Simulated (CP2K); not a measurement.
# N2O (nitrous oxide): PBE0/TZV2P-MOLOPT-PBE0-GTH (core potential)

What is the energy change on altering one bond length of N2O (nitrous oxide) at PBE0/TZV2P-MOLOPT-PBE0-GTH (core potential)? 

The calculation is run with CP2K 2026.2.

10 further runs of the same task are left out: 8 that didn't finish, 2 set aside as unsound or not needed.

**What was measured.**

From NIST CCCBDB, for the gas: dipole moment 0.17 D.

The runs below are set against these values where they give the same quantity.

### 1 The system as given

N2O: 3 atoms, total charge 0, spin state singlet. As SMILES, `N#[N+][O-]`. Geometry: relaxed at PBE0-D4/def2-TZVP.

Bond lengths: N1–N2 1.118 Å, N2–O3 1.174 Å. Angles: N1–N2–O3 180.0°.

### 2 The energy at PBE0/TZV2P-MOLOPT-PBE0-GTH (core potential)

Input file molecule.xyz:

```xyz
3

N     -0.511700     1.001300    -0.167900
N     -0.008400     0.016500    -0.002800
O      0.520100    -1.017800     0.170700
```

Input file calc.inp:

```
&GLOBAL
  PROJECT_NAME calc
  RUN_TYPE ENERGY
  PRINT_LEVEL MEDIUM
&END GLOBAL
&FORCE_EVAL
  METHOD QUICKSTEP
  &DFT
    BASIS_SET_FILE_NAME BASIS_MOLOPT_UZH
    BASIS_SET_FILE_NAME BASIS_ADMM_UZH
    POTENTIAL_FILE_NAME POTENTIAL_UZH
    ! Quickstep
    &QS
      METHOD GPW
      EPS_DEFAULT 1.0E-10
    &END QS
    ! real-space grids
    &MGRID
      CUTOFF 400
      REL_CUTOFF 50
      NGRIDS 4
    &END MGRID
    &POISSON
      PERIODIC NONE
      POISSON_SOLVER MULTIPOLE
    &END POISSON
    &SCF
      SCF_GUESS ATOMIC
      EPS_SCF 1.0E-06
      MAX_SCF 80
      ADDED_MOS 10
      &DIAGONALIZATION
        ALGORITHM STANDARD
      &END DIAGONALIZATION
      &MIXING
        METHOD DIRECT_P_MIXING
        ALPHA 0.4
      &END MIXING
    &END SCF
    &XC
      &XC_FUNCTIONAL
        &PBE
          SCALE_X 0.75
          SCALE_C 1.0
        &END PBE
      &END XC_FUNCTIONAL
      ! exact exchange
      &HF
        FRACTION 0.25
        &SCREENING
          EPS_SCHWARZ 1.0E-09
        &END SCREENING
        &MEMORY
          MAX_MEMORY 1050
        &END MEMORY
      &END HF
    &END XC
    &AUXILIARY_DENSITY_MATRIX_METHOD
      ADMM_TYPE ADMMS
      EXCH_CORRECTION_FUNC PBEX
    &END AUXILIARY_DENSITY_MATRIX_METHOD
    ! extra output
    &PRINT
      &MOMENTS
        PERIODIC F
        REFERENCE COM
        MAX_MOMENT 1
      &END MOMENTS
      &MO ON
        ENERGIES T
        OCCUPATION_NUMBERS T
        NDIGITS 6
        &EACH
          QS_SCF 0
        &END EACH
        ADD_LAST NUMERIC
      &END MO
      &HIRSHFELD OFF
      &END HIRSHFELD
    &END PRINT
  &END DFT
  &SUBSYS
    ! vacuum box
    &CELL
      ABC 8 9 7.3
      PERIODIC NONE
    &END CELL
    &TOPOLOGY
      COORD_FILE_NAME molecule.xyz
      COORD_FILE_FORMAT XYZ
      &CENTER_COORDINATES
      &END CENTER_COORDINATES
    &END TOPOLOGY
    &KIND N
      BASIS_SET ORB TZV2P-MOLOPT-PBE0-GTH-q5
      BASIS_SET AUX_FIT admm-tzp-q5
      POTENTIAL GTH-PBE0-q5
    &END KIND
    &KIND O
      BASIS_SET ORB TZV2P-MOLOPT-PBE0-GTH-q6
      BASIS_SET AUX_FIT admm-tzp-q6
      POTENTIAL GTH-PBE0-q6
    &END KIND
  &END SUBSYS
&END FORCE_EVAL
```

Started as:

```sh
$ OMP_NUM_THREADS=1 cp2k.psmp calc.inp > calc.out
```

The log of the run:

```text
CP2K| version string:                                       CP2K version 2026.2
[...]
 GLOBAL| Method name                                                        CP2K
[...]
 GLOBAL| Run type                                                         ENERGY
[...]
 DFT| Spin restricted Kohn-Sham (RKS) calculation                            RKS
 DFT| Multiplicity                                                             1
[...]
 DFT| Charge                                                                   0
[...]
 FUNCTIONAL| PBE:
 QS| Method:                                                                 GPW
[...]
 QS| Density cutoff [a.u.]:                                                200.0
[...]
 QS| Relative density cutoff [a.u.]:                                        25.0
[...]
                             - Atoms:                                          3
[...]
                             - Spherical basis functions:                     87
[...]
 Number of electrons:                                                         16
[...]
     1 P_Mix/Diag. 0.40E+00    1.8     1.67041000       -32.7734893270 -3.28E+01
[...]
    15 DIIS/Diag.  0.83E-06    1.3     0.00000064       -35.7970119720 -2.96E-11
  *** SCF run converged in    15 steps ***
[...]
  Overlap energy of the core charge distribution:               0.00000175095260
  Self energy of the core charge distribution:                -90.81893228796415
  Core Hamiltonian energy:                                     26.09507581771449
  Hartree energy:                                              37.30442838880800
  Exchange-correlation energy:                                 -6.45302967928771
  Hartree-Fock Exchange energy:                                -1.92455596224315
  Total energy:                                               -35.79701197201992
[...]
                     Mulliken Population Analysis
 #  Atom  Element  Kind  Atomic population                           Net charge
       1     N        1          5.086104                             -0.086104
       2     N        1          4.771756                              0.228244
       3     O        2          6.142140                             -0.142140
 # Total charge                             16.000000                 -0.000000
[...]
  Dipole moment [Debye]
    X= -0.2035436E-02 Y=  0.4367265E-02 Z= -0.6252411E-03  Total=      0.0048587
 ENERGY| Total FORCE_EVAL ( QS ) energy [hartree]            -35.797011972019916
[...]
```

It took 22 s on 1 thread of Arm Neoverse V1, shared host; peak memory 0.59 GiB.

### 3 The distorted shape at the same level

Input file gas.inp:

```
&global
  project gas
  run_type ENERGY
  print_level MEDIUM
&end global

&force_eval
  method QUICKSTEP
  &dft
    basis_set_file_name BASIS_MOLOPT_UZH
    basis_set_file_name BASIS_ADMM_UZH
    potential_file_name POTENTIAL_UZH
    charge 0
    multiplicity 1
    &qs
      method GPW
      eps_default 1.0E-10
    &end qs
    &mgrid
      cutoff 400
      rel_cutoff 50
      ngrids 4
    &end mgrid
    # isolated system
    &poisson
      periodic NONE
      poisson_solver MULTIPOLE
    &end poisson
    &scf
      scf_guess ATOMIC
      eps_scf 1.0E-06
      max_scf 150
      added_mos 10
      &diagonalization
        algorithm STANDARD
      &end diagonalization
      &mixing
        method DIRECT_P_MIXING
        alpha 0.4
      &end mixing
    &end scf
    &xc
      &xc_functional
        &pbe
          scale_x 0.75
          scale_c 1.0
        &end pbe
      &end xc_functional
      &hf
        fraction 0.25
        &screening
          eps_schwarz 1.0E-09
          screen_on_initial_p F
        &end screening
        &interaction_potential
          potential_type COULOMB
        &end interaction_potential
        &memory
          max_memory 1050
        &end memory
      &end hf
    &end xc
    &auxiliary_density_matrix_method
      admm_type ADMMS
      exch_correction_func PBEX
    &end auxiliary_density_matrix_method
    # extra output
    &print
      &moments
        periodic F
        reference COM
        max_moment 1
      &end moments
      &mo ON
        energies T
        occupation_numbers T
        ndigits 6
        &each
          qs_scf 0
        &end each
        add_last NUMERIC
      &end mo
      &hirshfeld OFF
      &end hirshfeld
    &end print
  &end dft
  # structure
  &subsys
    &cell
      abc [angstrom] 8.7 10.3 7.5
      periodic NONE
    &end cell
    &coord
      N      3.516990     6.780149     3.476597
      N      4.020290     5.795349     3.641697
      O      5.183010     3.519851     4.023403
    &end coord
    &kind N
      basis_set ORB TZV2P-MOLOPT-PBE0-GTH-q5
      basis_set AUX_FIT admm-tzp-q5
      potential GTH-PBE0-q5
    &end kind
    &kind O
      basis_set ORB TZV2P-MOLOPT-PBE0-GTH-q6
      basis_set AUX_FIT admm-tzp-q6
      potential GTH-PBE0-q6
    &end kind
  &end subsys
&end force_eval
```

Started as:

```sh
$ OMP_NUM_THREADS=1 cp2k.psmp gas.inp > gas.out
```

The log of the run:

```text
CP2K| version string:                                       CP2K version 2026.2
[...]
 GLOBAL| Method name                                                        CP2K
[...]
 GLOBAL| Run type                                                         ENERGY
[...]
 DFT| Spin restricted Kohn-Sham (RKS) calculation                            RKS
 DFT| Multiplicity                                                             1
[...]
 DFT| Charge                                                                   0
[...]
 FUNCTIONAL| PBE:
 QS| Method:                                                                 GPW
[...]
 QS| Density cutoff [a.u.]:                                                200.0
[...]
 QS| Relative density cutoff [a.u.]:                                        25.0
[...]
                             - Atoms:                                          3
[...]
                             - Spherical basis functions:                     87
[...]
 Number of electrons:                                                         16
[...]
     1 P_Mix/Diag. 0.40E+00    2.0     2.28774856       -33.0847924973 -3.31E+01
[...]
    41 DIIS/Diag.  0.40E-06    1.5     0.00000086       -35.6204089397  2.56E-13
  *** SCF run converged in    41 steps ***
[...]
  Overlap energy of the core charge distribution:               0.00000170141867
  Self energy of the core charge distribution:                -90.81893228796415
  Core Hamiltonian energy:                                     25.33907236021454
  Hartree energy:                                              37.98645318150356
  Exchange-correlation energy:                                 -6.24868799174565
  Hartree-Fock Exchange energy:                                -1.87831590317379
  Total energy:                                               -35.62040893974683
[...]
                     Mulliken Population Analysis
 #  Atom  Element  Kind  Atomic population                           Net charge
       1     N        1          5.015278                             -0.015278
       2     N        1          4.935110                              0.064890
       3     O        2          6.049612                             -0.049612
 # Total charge                             16.000000                  0.000000
[...]
  Dipole moment [Debye]
    X= -0.3284095E+00 Y=  0.6360381E+00 Z= -0.1049812E+00  Total=      0.7234765
 ENERGY| Total FORCE_EVAL ( QS ) energy [hartree]            -35.620408939746831
[...]
```

Run time: 65 s. Hardware: 1 thread of Arm Neoverse V1, shared host; peak memory 0.68 GiB.

### 4 Outcome

Level: PBE0/TZV2P-MOLOPT-PBE0-GTH (core potential).

| quantity | value |
| --- | --- |
| first shape: total energy | -35.79701 Eh |
| first shape: dipole moment | 0.00 D |
| first shape: HOMO energy | -9.78 eV |
| first shape: LUMO energy | -0.23 eV |
| first shape: HOMO–LUMO gap | 9.55 eV |
| distorted shape: total energy | -35.62041 Eh |
| distorted shape: dipole moment | 0.72 D |
| distorted shape: HOMO energy | -9.98 eV |
| distorted shape: LUMO energy | -6.88 eV |
| distorted shape: HOMO–LUMO gap | 3.11 eV |
| energy change with the N2–O3 bond stretched from 1.174 to 2.584 Å | 4.806 eV |

In words: One bond (distorted shape) is far stretched, which a spin-restricted single reference describes badly; a broken-symmetry solution may lie lower. With the N2–O3 bond stretched from 1.174 to 2.584 Å the energy rises by 4.81 eV (111 kcal/mol). A restricted reference can't describe the breaking bond well at this length. Experiment gives 0.17 D for the dipole moment (NIST CCCBDB), so the computed value is 0.17 D (97 %) too low.
